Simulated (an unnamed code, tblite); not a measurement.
# The cluster FeCl₃: which spin state is lowest, part 2 of 3

Is the doublet the ground state of the cluster FeCl₃? Other spin states are computed and compared level by level.

unnamed code, Gaussian basis; as each input shows. The steps go on from the part before.

## Step 13: Quartet, r2SCANh-D4/def2-TZVP

File in.yaml:

```yaml
crystal:
  periodic: [false, false, false]
  atoms:
    - {symbol: Fe, position_ang: [0.099411, -0.037552, 0.107719]}
    - {symbol: Cl, position_ang: [-1.275911, 0.479408, -1.383763]}
    - {symbol: Cl, position_ang: [0.634616, -2.075057, -0.045746]}
    - {symbol: Cl, position_ang: [0.541883, 1.633200, 1.321781]}
basis:
  gaussian: {orbitals: def2-TZVP, initial_orbitals: start.molden}
magnetization: {spin_polarized: true, initial_magnetization: 3}
hamiltonian: {xc: {name: r2SCANh}, dispersion: d4}
scf: {omitted_lower_state_checks: [starts]}
output: {orbitals: {seedname: orbitals}}
```

Started as:

```console
$ dft run in.yaml --threads 4 --pin off --events-out ev --progress --plain --max-ram 3916MiB
```

Standard output (excerpt; [...] marks lines left out):

```text
Functional definition: r2SCANh
  name "r2SCANh"
  cite "Bursch, Neugebauer, Ehlert & Grimme, J. Chem. Phys. 156, 134105 (2022) doi:10.1063/5.0086040"
  cite "Furness, Kaplan, Ning, Perdew & Sun, J. Phys. Chem. Lett. 11, 8208 (2020) doi:10.1021/acs.jpclett.0c02405"
  cite "Furness, Kaplan, Ning, Perdew & Sun, J. Phys. Chem. Lett. 11, 9248 (2020) doi:10.1021/acs.jpclett.0c03077"
  parent r2scan
[...]
1067 factors; integrals over basis functions are off by at most 8.1e-4 eV
[...]
mean field -71956.50993958 eV, -2644.3529664054 hartree, gradient 2.4e-6 eV, S^2 4.039744; 0 other end points of the search recorded, 0 dependent functions left out
reference -71956.50995009 eV, -2644.3529667915 hartree; 40, 37 occupied and 116, 119 virtual orbitals, 1067 factors
Total energy: -71956.54610958 eV, -2644.3542956285 hartree
Checks for a lower state left out: starts
```

Wall time 8 s (4 threads of Intel Xeon Platinum 8559C, shared host); peak memory 0.66 GiB.

Report: HOMO -8.01 eV, LUMO -6.62 eV (over both spins); ⟨S²⟩ 4.040 (pure: 3.75). Doubts: spin contamination.

## Step 14: Quartet, HF/STO-3G

in.yaml, as its differences from that of step 13:

```diff
@@ -8,5 +8,5 @@
 basis:
-  gaussian: {orbitals: def2-TZVP, initial_orbitals: start.molden}
+  gaussian: {orbitals: STO-3G}
 magnetization: {spin_polarized: true, initial_magnetization: 3}
-hamiltonian: {xc: {name: r2SCANh}, dispersion: d4}
+hamiltonian: {xc: hf}
 scf: {omitted_lower_state_checks: [starts]}
```

The command is unchanged.

Standard output (excerpt; [...] marks lines left out):

```text
Functional definition: HF
  name "HF"
  cite "Fock, Z. Phys. 61, 126 (1930) doi:10.1007/BF01340294"
  parent pbe
[...]
543 factors; integrals over basis functions are off by at most 6.2e-4 eV
[...]
mean field -71099.92678093 eV, -2612.8741159379 hartree, gradient 6.5e-6 eV, S^2 4.725081; 0 other end points of the search recorded, 0 dependent functions left out
reference -71099.92678093 eV, -2612.8741159379 hartree; 40, 37 occupied and 5, 8 virtual orbitals, 543 factors
Total energy: -71099.92678093 eV, -2612.8741159379 hartree
Checks for a lower state left out: starts
```

It took 0.5 s on 4 threads of Intel Xeon Platinum 8559C, shared host.

From the report: HOMO -11.01 eV, LUMO 2.33 eV (over both spins); ⟨S²⟩ 4.725 (pure: 3.75). Doubts: spin contamination.

## Step 15: Quartet, CCSD(T)/def2-SVP

in.yaml, as its differences from that of step 14:

```diff
@@ -8,6 +8,6 @@
 basis:
-  gaussian: {orbitals: STO-3G}
+  gaussian: {orbitals: def2-SVP, initial_orbitals: start.molden}
 magnetization: {spin_polarized: true, initial_magnetization: 3}
-hamiltonian: {xc: hf}
-scf: {omitted_lower_state_checks: [starts]}
+correlation: {method: ccsd_t}
+scf: {omitted_lower_state_checks: [starts, cluster_reference]}
 output: {orbitals: {seedname: orbitals}}
```

Same command.

Standard output (excerpt; [...] marks lines left out):

```text
Functional definition: HF
  name "HF"
  cite "Fock, Z. Phys. 61, 126 (1930) doi:10.1007/BF01340294"
  parent pbe
[...]
818 factors; integrals over basis functions are off by at most 6.8e-4 eV
[...]
mean field -71848.83553816 eV, -2640.3960051374 hartree, gradient 5.6e-10 eV, S^2 4.719378; 0 other end points of the search recorded, 0 dependent functions left out
[...]
reference -71848.83553816 eV, -2640.3960051374 hartree; 20, 17 occupied and 45, 48 virtual orbitals, 818 factors
second order -17.58690940 eV of doubles, -0.00000000 eV of singles
cycle   1  -18.35514950 eV  change   -7.7e-1 eV  update   1.3e-1
[...]
cycle  30  -19.34679564 eV  change   -3.9e-5 eV  update   1.7e-5
perturbative correction -0.67607013 eV, -0.0248451192 hartree
Total energy: -71868.85840393 eV, -2641.1318318826 hartree
Checks for a lower state left out: starts, cluster_reference
```

Run time: 13 s. Hardware: 4 threads of Intel Xeon Platinum 8559C, shared host.

From the report: Hartree-Fock HOMO -11.39 eV, LUMO -3.76 eV (over both spins); ⟨S²⟩ 4.719 (pure: 3.75); T1 0.072. Doubts: large T1 diagnostic, spin contamination.

## Step 16: Quartet, MP2/def2-TZVP

in.yaml, as its differences from that of step 15:

```diff
@@ -8,6 +8,6 @@
 basis:
-  gaussian: {orbitals: def2-SVP, initial_orbitals: start.molden}
+  gaussian: {orbitals: def2-TZVP, initial_orbitals: start.molden}
 magnetization: {spin_polarized: true, initial_magnetization: 3}
-correlation: {method: ccsd_t}
-scf: {omitted_lower_state_checks: [starts, cluster_reference]}
+correlation: {method: mp2}
+scf: {omitted_lower_state_checks: [starts]}
 output: {orbitals: {seedname: orbitals}}
```

Same command.

Standard output (excerpt; [...] marks lines left out):

```text
Functional definition: HF
  name "HF"
  cite "Fock, Z. Phys. 61, 126 (1930) doi:10.1007/BF01340294"
  parent pbe
[...]
1067 factors; integrals over basis functions are off by at most 8.1e-4 eV
[...]
mean field -71866.43433167 eV, -2641.0427488700 hartree, gradient 1.1e-9 eV, S^2 4.729324; 0 other end points of the search recorded, 0 dependent functions left out
20 core orbitals not correlated: weight in the atoms' cores, before any rotation towards them, 1.000 or more for the frozen orbitals, at most 0.000 for the correlated occupied ones
reference -71866.43433167 eV, -2641.0427488700 hartree; 20, 17 occupied and 116, 119 virtual orbitals, 1067 factors
second order -26.34519631 eV of doubles, -0.00000000 eV of singles
Total energy: -71892.77952798 eV, -2642.0109169770 hartree
Checks for a lower state left out: starts
```

Run time: 20 s. Hardware: 4 threads of Intel Xeon Platinum 8559C, shared host; peak memory 0.64 GiB.

From the report: Hartree-Fock HOMO -11.62 eV, LUMO -3.42 eV (over both spins); ⟨S²⟩ 4.729 (pure: 3.75). Doubts: spin contamination.

## Step 17: Quartet, RPA/def2-TZVP

in.yaml, as its differences from that of step 16:

```diff
@@ -10,4 +10,4 @@
 magnetization: {spin_polarized: true, initial_magnetization: 3}
-correlation: {method: mp2}
+hamiltonian: {xc: pbe}
+correlation: {method: rpa}
 scf: {omitted_lower_state_checks: [starts]}
-output: {orbitals: {seedname: orbitals}}
```

Same command.

Standard output (excerpt; [...] marks lines left out):

```text
Functional definition: PBE
  name "PBE"
  cite "Perdew, Burke & Ernzerhof, Phys. Rev. Lett. 77, 3865 (1996) doi:10.1103/PhysRevLett.77.3865"
  parent pbe
[...]
1067 factors; integrals over basis functions are off by at most 8.1e-4 eV
[...]
mean field -71938.67138249 eV, -2643.6974115236 hartree, gradient 2.6e-6 eV, S^2 3.913364; 0 other end points of the search recorded, 0 dependent functions left out
20 core orbitals not correlated: weight in the atoms' cores, before any rotation towards them, 1.000 or more for the frozen orbitals, at most 0.000 for the correlated occupied ones
reference -71861.14834926 eV, -2640.8484925994 hartree; 20, 17 occupied and 116, 119 virtual orbitals, 1067 factors
Total energy: -71907.69806332 eV, -2642.5591630388 hartree
Checks for a lower state left out: starts
```

It took 3.1 s on 4 threads of Intel Xeon Platinum 8559C, shared host.

From the report: ⟨S²⟩ 3.913 (pure: 3.75). Doubts: spin contamination.

## Step 18: Quartet less doublet

The doublet's energies are those of its earlier runs, whose logs aren't repeated here.

```csv
level,quartet less doublet (eV),time
GFN1-xTB,+0.673,–
GFN2-xTB,+0.721,–
HF/STO-3G†,-1.748,1.2 s
HF/def2-TZVP†,-1.756,
PBE-D4/def2-TZVP†,-0.732,12 s
r2SCAN-D4/def2-TZVP†,-0.729,19 s
r2SCANh-D4/def2-TZVP†,-0.782,23 s
PBE0-D4/def2-TZVP†,-0.929,13 s
r2SCAN0-D4/def2-TZVP†,-0.876,25 s
HSE06-D4/def2-TZVP†,-0.937,10 s
ωB97X-V/def2-TZVP†,-0.965,31 s
ωB97M-V/def2-TZVP†,-1.112,40 s
RPA/def2-TZVP†,-0.939,8.6 s
MP2/def2-TZVP†,-0.891,26 s
```

Times add the two runs. † marks a level with a doubtful state (flagged, unstable, out of aufbau order, or strongly spin-contaminated); such levels are left out of the summary. Tight binding without a spin term can't rank spin states.

## Step 19: Relaxing the sextet

File in.yaml:

```yaml
crystal:
  periodic: [false, false, false]
  atoms:
    - {symbol: Fe, position_ang: [0.073990, 0.012227, -0.028995]}
    - {symbol: Cl, position_ang: [-1.376203, 0.506799, -1.464592]}
    - {symbol: Cl, position_ang: [0.694515, -1.998862, 0.105292]}
    - {symbol: Cl, position_ang: [0.607697, 1.479835, 1.388285]}
basis:
  gaussian: {orbitals: def2-SVP}
magnetization: {spin_polarized: true, initial_magnetization: 5}
hamiltonian: {xc: pbe, dispersion: d4}
scf: {omitted_lower_state_checks: [starts]}
output: {orbitals: {seedname: orbitals}}
relax: {f_tol: 0.02, max_steps: 100}
```

The command is unchanged.

Standard output (excerpt; [...] marks lines left out):

```text
Functional definition: PBE
  name "PBE"
  cite "Perdew, Burke & Ernzerhof, Phys. Rev. Lett. 77, 3865 (1996) doi:10.1103/PhysRevLett.77.3865"
  parent pbe
[...]
965 factors; their error is unknown
[...]
mean field -71921.07049113 eV, -2643.0505906964 hartree, gradient 1.5e-5 eV, S^2 8.754831; 0 other end points of the search recorded, 0 dependent functions left out
[...]
Atom 0 at     0.003037     0.000997    -0.002487 Å, force    -0.002931    -0.001088     0.002621 eV/Å
Atom 1 at    -1.409212     0.531810    -1.536113 Å, force     0.001170     0.000281    -0.000665 eV/Å
Atom 2 at     0.746453    -2.013811     0.124531 Å, force     0.000873     0.000496    -0.000950 eV/Å
Atom 3 at     0.659722     1.481002     1.414059 Å, force     0.000887     0.000311    -0.001005 eV/Å
Dipole moment:     0.003325     0.001083    -0.002703 e Å
Checks for a lower state left out: starts
```

Run time: 5.5 s. Hardware: 4 threads of Intel Xeon Platinum 8559C, shared host.

Along the way:

```csv
step,energy from step 1 (eV),largest force component (eV/Å)
1,0.0000,0.6440
2,-0.0538,0.0962
3,-0.0570,0.0403
4,-0.0583,0.0029
```

Distances of close pairs at the start and the end, largest changes first:

```csv
bond,before (Å),after (Å),change (Å)
Fe1–Cl2,2.100,2.151,+0.052
Fe1–Cl4,2.109,2.151,+0.042
Fe1–Cl3,2.109,2.151,+0.042
```

## Step 20: Sextet, first pass, PBE0-D4/def2-SVP

File in.yaml:

```yaml
crystal:
  periodic: [false, false, false]
  atoms:
    - {symbol: Fe, position_ang: [0.003037, 0.000997, -0.002487]}
    - {symbol: Cl, position_ang: [-1.409212, 0.531810, -1.536113]}
    - {symbol: Cl, position_ang: [0.746453, -2.013811, 0.124531]}
    - {symbol: Cl, position_ang: [0.659722, 1.481002, 1.414059]}
basis:
  gaussian: {orbitals: def2-SVP, initial_orbitals: start.molden}
magnetization: {spin_polarized: true, initial_magnetization: 5}
hamiltonian: {xc: pbe0, dispersion: d4}
output: {orbitals: {seedname: orbitals}}
```

The command is unchanged.

Standard output (excerpt; [...] marks lines left out):

```text
Functional definition: PBE0
  name "PBE0"
  cite "Adamo & Barone, J. Chem. Phys. 110, 6158 (1999) doi:10.1063/1.478522"
  cite "Perdew, Burke & Ernzerhof, Phys. Rev. Lett. 77, 3865 (1996) doi:10.1103/PhysRevLett.77.3865"
  parent pbe
[...]
821 factors; integrals over basis functions are off by at most 6.0e-4 eV
[...]
mean field -71924.21992261 eV, -2643.1663301688 hartree, gradient 1.6e-5 eV, S^2 8.759490; 1 other end points of the search recorded, 0 dependent functions left out
reference -71924.21997121 eV, -2643.1663319548 hartree; 41, 36 occupied and 44, 49 virtual orbitals, 821 factors
Total energy: -71924.34323486 eV, -2643.1708618101 hartree
```

It took 2.1 s on 4 threads of Intel Xeon Platinum 8559C, shared host.

Report: HOMO -8.96 eV, LUMO -5.04 eV (over both spins); ⟨S²⟩ 8.759 (pure: 8.75).

## Step 21: Sextet, GFN1-xTB

Tight binding, by tblite at 300 K electronic temperature and without a spin-polarisation term:

```python
tblite.interface.Calculator('GFN1-xTB', numbers, positions, charge=0, uhf=5).singlepoint()
```

Energy -427.7357 eV.

## Step 22: Sextet, GFN2-xTB

Tight binding, by tblite at 300 K electronic temperature and without a spin-polarisation term:

```python
tblite.interface.Calculator('GFN2-xTB', numbers, positions, charge=0, uhf=5).singlepoint()
```

Energy -457.8093 eV.

## Step 23: Sextet, PBE0-D4/def2-TZVP

in.yaml, as its differences from that of step 20:

```diff
@@ -8,5 +8,6 @@
 basis:
-  gaussian: {orbitals: def2-SVP, initial_orbitals: start.molden}
+  gaussian: {orbitals: def2-TZVP, initial_orbitals: start.molden}
 magnetization: {spin_polarized: true, initial_magnetization: 5}
 hamiltonian: {xc: pbe0, dispersion: d4}
+scf: {omitted_lower_state_checks: [starts]}
 output: {orbitals: {seedname: orbitals}}
```

The command is unchanged.

Standard output (excerpt; [...] marks lines left out):

```text
Functional definition: PBE0
  name "PBE0"
  cite "Adamo & Barone, J. Chem. Phys. 110, 6158 (1999) doi:10.1063/1.478522"
  cite "Perdew, Burke & Ernzerhof, Phys. Rev. Lett. 77, 3865 (1996) doi:10.1103/PhysRevLett.77.3865"
  parent pbe
[...]
1067 factors; integrals over basis functions are off by at most 7.9e-4 eV
[...]
mean field -71942.06524664 eV, -2643.8221337306 hartree, gradient 5.0e-5 eV, S^2 8.765195; 0 other end points of the search recorded, 0 dependent functions left out
reference -71942.06527570 eV, -2643.8221347987 hartree; 41, 36 occupied and 115, 120 virtual orbitals, 1067 factors
Total energy: -71942.18853934 eV, -2643.8266646540 hartree
Checks for a lower state left out: starts
```

Run time: 2.9 s. Hardware: 4 threads of Intel Xeon Platinum 8559C, shared host.

HOMO -9.16 eV, LUMO -5.13 eV (over both spins); ⟨S²⟩ 8.765 (pure: 8.75).

## Step 24: Sextet, PBE-D4/def2-TZVP

in.yaml, as its differences from that of step 23:

```diff
@@ -10,3 +10,3 @@
 magnetization: {spin_polarized: true, initial_magnetization: 5}
-hamiltonian: {xc: pbe0, dispersion: d4}
+hamiltonian: {xc: pbe, dispersion: d4}
 scf: {omitted_lower_state_checks: [starts]}
```

The command is unchanged.

Standard output (excerpt; [...] marks lines left out):

```text
Functional definition: PBE
  name "PBE"
  cite "Perdew, Burke & Ernzerhof, Phys. Rev. Lett. 77, 3865 (1996) doi:10.1103/PhysRevLett.77.3865"
  parent pbe
[...]
1204 factors; their error is unknown
[...]
mean field -71939.18844204 eV, -2643.7164131117 hartree, gradient 4.4e-5 eV, S^2 8.757938; 0 other end points of the search recorded, 0 dependent functions left out
reference -71939.18848086 eV, -2643.7164145384 hartree; 41, 36 occupied and 115, 120 virtual orbitals, 1204 factors
Total energy: -71939.33016395 eV, -2643.7216212958 hartree
Checks for a lower state left out: starts
```

It took 1.4 s on 4 threads of Intel Xeon Platinum 8559C, shared host.

HOMO -7.31 eV, LUMO -6.43 eV (over both spins); ⟨S²⟩ 8.758 (pure: 8.75).

## Step 25: Sextet, r2SCAN-D4/def2-TZVP

in.yaml, as its differences from that of step 24:

```diff
@@ -10,3 +10,3 @@
 magnetization: {spin_polarized: true, initial_magnetization: 5}
-hamiltonian: {xc: pbe, dispersion: d4}
+hamiltonian: {xc: r2scan, dispersion: d4}
 scf: {omitted_lower_state_checks: [starts]}
```

Launched as before.

Standard output (excerpt; [...] marks lines left out):

```text
Functional definition: r2SCAN
  name "r2SCAN"
  cite "Furness, Kaplan, Ning, Perdew & Sun, J. Phys. Chem. Lett. 11, 8208 (2020) doi:10.1021/acs.jpclett.0c02405"
  cite "Furness, Kaplan, Ning, Perdew & Sun, J. Phys. Chem. Lett. 11, 9248 (2020) doi:10.1021/acs.jpclett.0c03077"
  parent r2scan
[...]
1204 factors; their error is unknown
[...]
mean field -71958.15000400 eV, -2644.4132376612 hartree, gradient 2.7e-5 eV, S^2 8.761261; 0 other end points of the search recorded, 0 dependent functions left out
reference -71958.15001501 eV, -2644.4132380656 hartree; 41, 36 occupied and 115, 120 virtual orbitals, 1204 factors
Total energy: -71958.18201445 eV, -2644.4144140233 hartree
Checks for a lower state left out: starts
```

It took 3.5 s on 4 threads of Intel Xeon Platinum 8559C, shared host.

From the report: HOMO -7.96 eV, LUMO -6.26 eV (over both spins); ⟨S²⟩ 8.761 (pure: 8.75).

(Part 2 of 3 ends here.)
